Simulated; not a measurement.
# CH6N3+: a spread of methods and bases, part 2 of 2

Gaussian basis; the settings change from run to run. Earlier steps stand in the parts before.

## Step 7: revPBE/6-31++G**

Set apart from the defaults: atoms shaken by 0.15 Å, D3(BJ) with three-body dispersion, the search for lower states set to full.

in.yaml

```yaml
crystal:
  periodic: [false, false, false]
  atoms:
    - {symbol: N, position_ang: [-1.124085, 0.250039, -0.627690]}
    - {symbol: C, position_ang: [-0.038660, 0.135742, -0.341935]}
    - {symbol: N, position_ang: [0.487060, -0.907753, -0.806845]}
    - {symbol: N, position_ang: [0.870800, 0.600633, 1.233872]}
    - {symbol: H, position_ang: [-1.841291, -0.197464, -1.206130]}
    - {symbol: H, position_ang: [-1.282783, 1.235851, -0.240280]}
    - {symbol: H, position_ang: [1.040016, -1.655589, -0.007981]}
    - {symbol: H, position_ang: [0.308612, -1.603604, -1.277256]}
    - {symbol: H, position_ang: [1.530589, 0.344145, 1.476916]}
    - {symbol: H, position_ang: [0.050876, 1.235491, 1.482536]}
basis:
  gaussian: {orbitals: "6-31++G**"}
total_charge: 1
hamiltonian: {xc: {name: revPBE}, dispersion: d3bjatm}
scf: {lower_state_search: full}
output: {forces: true}
```

The run is started by

```
dft run in.yaml --threads 2 --pin off --events-out ev --progress --plain --max-ram 32768MiB --backend cpu
```

Standard output (excerpt; [...] marks lines left out):

```text
Functional definition: revPBE
  name "revPBE"
  cite "Zhang & Yang, Phys. Rev. Lett. 80, 890 (1998) doi:10.1103/PhysRevLett.80.890"
  cite "Perdew, Burke & Ernzerhof, Phys. Rev. Lett. 77, 3865 (1996) doi:10.1103/PhysRevLett.77.3865"
[...]
1170 factors; their error is unknown
[...]
mean field -5586.27396348 eV, -205.2917816455 hartree, gradient 1.0e-5 eV, S^2 0.000000; 2 other end points of the search recorded, 0 dependent functions left out
[...]
reference -5586.27404887 eV, -205.2917847834 hartree; 16, 16 occupied and 96, 96 virtual orbitals, 1170 factors
Total energy: -5586.71306237 eV, -205.3079182318 hartree
Atom 0 at    -1.124085     0.250039    -0.627690 Å, force   -18.384052     9.807293    -1.807519 eV/Å
Atom 1 at    -0.038660     0.135742    -0.341935 Å, force    18.200089    -4.867558     8.175707 eV/Å
Atom 2 at     0.487060    -0.907753    -0.806845 Å, force    10.950326     0.017919     8.636813 eV/Å
Atom 3 at     0.870800     0.600633     1.233872 Å, force   -34.336606    12.220565   -14.075877 eV/Å
Atom 4 at    -1.841291    -0.197464    -1.206130 Å, force     0.385874    -0.178027     0.104776 eV/Å
Atom 5 at    -1.282783     1.235851    -0.240280 Å, force    -2.276127    -0.601146    -1.150820 eV/Å
Atom 6 at     1.040016    -1.655589    -0.007981 Å, force    -0.959405     3.472519    -2.184819 eV/Å
Atom 7 at     0.308612    -1.603604    -1.277256 Å, force    -4.150651    -8.338854    -8.305287 eV/Å
Atom 8 at     1.530589     0.344145     1.476916 Å, force    27.596653   -10.493891     9.473982 eV/Å
Atom 9 at     0.050876     1.235491     1.482536 Å, force     2.973900    -1.038821     1.133046 eV/Å
Dipole moment:    -0.566840    -0.231179    -0.233806 e Å
```

Run time: 3.3 s. Hardware: 2 threads, shared host.

Largest force 39.070 eV/Å.

## Step 8: r2SCAN50/x2c-TZVPPall

in.yaml

```yaml
crystal:
  periodic: [false, false, false]
  atoms:
    - {symbol: N, position_ang: [-1.113626, 0.512153, -0.506945]}
    - {symbol: C, position_ang: [-0.000030, -0.000034, 0.000045]}
    - {symbol: N, position_ang: [0.511334, -1.111999, -0.511300]}
    - {symbol: N, position_ang: [0.602467, 0.600014, 1.018058]}
    - {symbol: H, position_ang: [-1.667940, 0.001709, -1.172913]}
    - {symbol: H, position_ang: [-1.437342, 1.426157, -0.240326]}
    - {symbol: H, position_ang: [1.262063, -1.600643, -0.054162]}
    - {symbol: H, position_ang: [0.163372, -1.500183, -1.371271]}
    - {symbol: H, position_ang: [1.520115, 0.321182, 1.320511]}
    - {symbol: H, position_ang: [0.159597, 1.351644, 1.518315]}
basis:
  gaussian: {orbitals: x2c-TZVPPall}
total_charge: 1
hamiltonian: {xc: {name: r2SCAN50}}
```

Same command.

Standard output (excerpt; [...] marks lines left out):

```text
Functional definition: r2SCAN50
  name "r2SCAN50"
  cite "Bursch, Neugebauer, Ehlert & Grimme, J. Chem. Phys. 156, 134105 (2022) doi:10.1063/5.0086040"
  cite "Furness, Kaplan, Ning, Perdew & Sun, J. Phys. Chem. Lett. 11, 8208 (2020) doi:10.1021/acs.jpclett.0c02405"
  cite "Furness, Kaplan, Ning, Perdew & Sun, J. Phys. Chem. Lett. 11, 9248 (2020) doi:10.1021/acs.jpclett.0c03077"
  parent r2scan
[...]
1082 factors; their error is unknown
[...]
mean field -5599.96872778 eV, -205.7950549508 hartree, gradient 7.3e-5 eV, S^2 0.000000; 0 other end points of the search recorded, 0 dependent functions left out
reference -5599.96873284 eV, -205.7950551368 hartree; 16, 16 occupied and 192, 192 virtual orbitals, 1082 factors
Total energy: -5599.96873284 eV, -205.7950551368 hartree
Relativity: scalar
```

Run time: 5.5 s. Hardware: 2 threads, shared host.

## Step 9: rPW86-PBE/6-31++G**

in.yaml: that of step 8 with these lines changed.

```diff
@@ -14,4 +14,5 @@
 basis:
-  gaussian: {orbitals: x2c-TZVPPall}
+  gaussian: {orbitals: "6-31++G**"}
 total_charge: 1
-hamiltonian: {xc: {name: r2SCAN50}}
+hamiltonian: {xc: {name: rPW86-PBE}}
+output: {forces: true}
```

Same command.

Standard output (excerpt; [...] marks lines left out):

```text
Functional definition: rPW86-PBE
  name "rPW86-PBE"
  cite "Murray, Lee & Langreth, J. Chem. Theory Comput. 5, 2754 (2009) doi:10.1021/ct900365q"
  cite "Perdew, Burke & Ernzerhof, Phys. Rev. Lett. 77, 3865 (1996) doi:10.1103/PhysRevLett.77.3865"
  parent pbe
[...]
1170 factors; their error is unknown
[...]
mean field -5611.29773330 eV, -206.2113882244 hartree, gradient 6.7e-5 eV, S^2 0.000000; 0 other end points of the search recorded, 0 dependent functions left out
[...]
reference -5611.29786655 eV, -206.2113931215 hartree; 16, 16 occupied and 96, 96 virtual orbitals, 1170 factors
Total energy: -5611.29786655 eV, -206.2113931215 hartree
Atom 0 at    -1.113626     0.512153    -0.506945 Å, force    -0.569050     0.260253    -0.258981 eV/Å
Atom 1 at    -0.000030    -0.000034     0.000045 Å, force     0.000069     0.001400    -0.002054 eV/Å
Atom 2 at     0.511334    -1.111999    -0.511300 Å, force     0.261919    -0.569410    -0.261504 eV/Å
Atom 3 at     0.602467     0.600014     1.018058 Å, force     0.307104     0.307156     0.522319 eV/Å
Atom 4 at    -1.667940     0.001709    -1.172913 Å, force    -0.288371    -0.177387    -0.274971 eV/Å
Atom 5 at    -1.437342     1.426157    -0.240326 Å, force    -0.180043     0.393609     0.062324 eV/Å
Atom 6 at     1.262063    -1.600643    -0.054162 Å, force     0.310291    -0.262068     0.158010 eV/Å
Atom 7 at     0.163372    -1.500183    -1.371271 Å, force    -0.095727    -0.205181    -0.373232 eV/Å
Atom 8 at     1.520115     0.321182     1.320511 Å, force     0.399261    -0.064088     0.164913 eV/Å
Atom 9 at     0.159597     1.351644     1.518315 Å, force    -0.145453     0.315717     0.263177 eV/Å
Dipole moment:    -0.000191    -0.000150     0.000182 e Å
```

Wall time 4 s (2 threads, shared host).

Largest force 0.679 eV/Å.

## Step 10: CAM-B3LYP/def2-TZVPP

This run has charge +2, multiplicity 2, atoms shaken by 0.15 Å, D4 dispersion.

in.yaml

```yaml
crystal:
  periodic: [false, false, false]
  atoms:
    - {symbol: N, position_ang: [-0.685985, 0.628597, -0.317415]}
    - {symbol: C, position_ang: [-0.101366, 0.066951, -0.006560]}
    - {symbol: N, position_ang: [0.540097, -0.828140, -0.587119]}
    - {symbol: N, position_ang: [0.579740, 0.561082, 0.784553]}
    - {symbol: H, position_ang: [-2.027737, -0.334416, -1.137238]}
    - {symbol: H, position_ang: [-1.212677, 1.433947, -0.276711]}
    - {symbol: H, position_ang: [1.365673, -1.601433, -0.111261]}
    - {symbol: H, position_ang: [-0.083962, -1.445135, -1.462014]}
    - {symbol: H, position_ang: [1.672786, 0.547767, 1.735129]}
    - {symbol: H, position_ang: [0.300554, 1.346773, 1.709210]}
basis:
  gaussian: {orbitals: def2-TZVPP}
total_charge: 2
magnetization: {spin_polarized: true, initial_magnetization: 1}
hamiltonian: {xc: {name: CAM-B3LYP}, dispersion: d4}
```

The command is unchanged.

Standard output (excerpt; [...] marks lines left out):

```text
Functional definition: CAM-B3LYP
  name "CAM-B3LYP"
  cite "Yanai, Tew & Handy, Chem. Phys. Lett. 393, 51 (2004) doi:10.1016/j.cplett.2004.06.011"
  cite "Iikura, Tsuneda, Yanai & Hirao, J. Chem. Phys. 115, 3540 (2001) doi:10.1063/1.1383587"
  cite "Becke, Phys. Rev. A 38, 3098 (1988) doi:10.1103/PhysRevA.38.3098"
  cite "Lee, Yang & Parr, Phys. Rev. B 37, 785 (1988) doi:10.1103/PhysRevB.37.785"
  cite "Vosko, Wilk & Nusair, Can. J. Phys. 58, 1200 (1980) doi:10.1139/p80-159"
[...]
  # Exact exchange under (alpha + beta erf(omega r))/r, Becke's under what is left of 1/r.
[...]
999 factors; their error is unknown
282 factors; integrals over basis functions are off by at most 1.8e-5 eV
[...]
mean field -5555.47475207 eV, -204.1599315025 hartree, gradient 1.4e-5 eV, S^2 1.025055; 10 other end points of the search recorded, 0 dependent functions left out
reference -5555.47486068 eV, -204.1599354939 hartree; 16, 15 occupied and 192, 193 virtual orbitals, 999 factors
Total energy: -5555.56774963 eV, -204.1633490997 hartree
```

Run time: 44 s. Hardware: 2 threads, shared host; peak memory 0.76 GiB.

⟨S²⟩ 1.025. The spin excess of 0.28 shows a contaminated determinant.

## Step 11: All runs side by side

```
                level  charge  multiplicity              geometry  functions  energy (eV)   time
       MP2/def2-TZVPP       1             1               relaxed        208    -5589.015   18 s
   r2SCAN0/def2-TZVPD       1             1               relaxed        202    -5597.731   11 s
        HF/cc-pVTZ-DK       1             1               relaxed        204    -5570.564    4 s
       CCSD/def2-TZVP       1             3  shaken, point charge        160    -5566.466   24 s
        r2SCANh/6-31G       1             1               relaxed         48    -5594.165  2.4 s
     revPBE/6-31++G**       1             1                shaken        112    -5586.713  3.3 s
r2SCAN50/x2c-TZVPPall       1             1               relaxed        208    -5599.969  5.5 s
  rPW86-PBE/6-31++G**       1             1               relaxed        112    -5611.298    4 s
 CAM-B3LYP/def2-TZVPP       2             2                shaken        208    -5555.568   44 s
```

## Step 12: Outcome

The summary covers parts 1 to 2.

| quantity | value |
| --- | --- |
| runs | 9 |
| quickest | r2SCANh/6-31G, 2.4 s |
| slowest | CAM-B3LYP/def2-TZVPP, 44 s |
| spread of total energies, same state and geometry | 40.7 eV |

CAM-B3LYP/def2-TZVPP took 18 times as long as r2SCANh/6-31G. The jobs differ in tasks and options as well as level. The totals spread over 41 eV; they can't be compared across methods or bases. At the PBE0-D4/def2-TZVP geometry and in the same state, runs without warnings or point charges leave forces up to 0.68 eV/Å (rPW86-PBE/6-31++G**), against 39.1 eV/Å where the atoms were moved.

Hardware used for the timed runs behind this: 2 threads (processor not recorded), plus one NVIDIA H100 GPU for one of the runs. Some GPUs were shared with other jobs. The program was a development build.
